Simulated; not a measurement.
According to PBEsol (plane waves, PAW), MgSe in the rock salt structure (Fm-3m) relaxes to a = 5.449 Å. Se has 6 nearest neighbours from 2.72 Å (octahedral); Mg has 6 nearest neighbours from 2.72 Å (octahedral). Its formation energy from the elements is -1.26 eV/atom, with no fitted shifts.

It is gapped at this level: 1.78 eV (indirect). The valence maximum lies at Γ and the conduction minimum at X (3 equivalent valleys). The screened hybrid HSE06 puts the gap at 2.68 eV. Gap from PBEsol with spin–orbit coupling: 1.64 eV. Electrons at the band edge weigh 0.23, 0.23, 0.49 mₑ (principal values).

The bulk modulus is 64.7 GPa.

Measured, for comparison: a (Å) 5.460 [room temperature; as given in M J Lucero, T M Henderson, G E Scuseria, Journal of Physics Condensed Matter (2012), arXiv:1111.4515] against 5.449; ΔH_f (eV/atom) -1.52 [room temperature; 298 K; as given in Yubo Zhang, Daniil A. Kitchaev, Julia Yang et al., npj Computational Materials (2018), doi:10.1038/s41524-018-0065-z] against -1.26. The calculation is for a static lattice.

Symmetry was held in the PBEsol relaxation. The references are the lowest solids computed at this level, not always the standard phases. Spin–orbit coupling is left out wherever it is not named.

Potentials: the later of the program's two PAW sets.
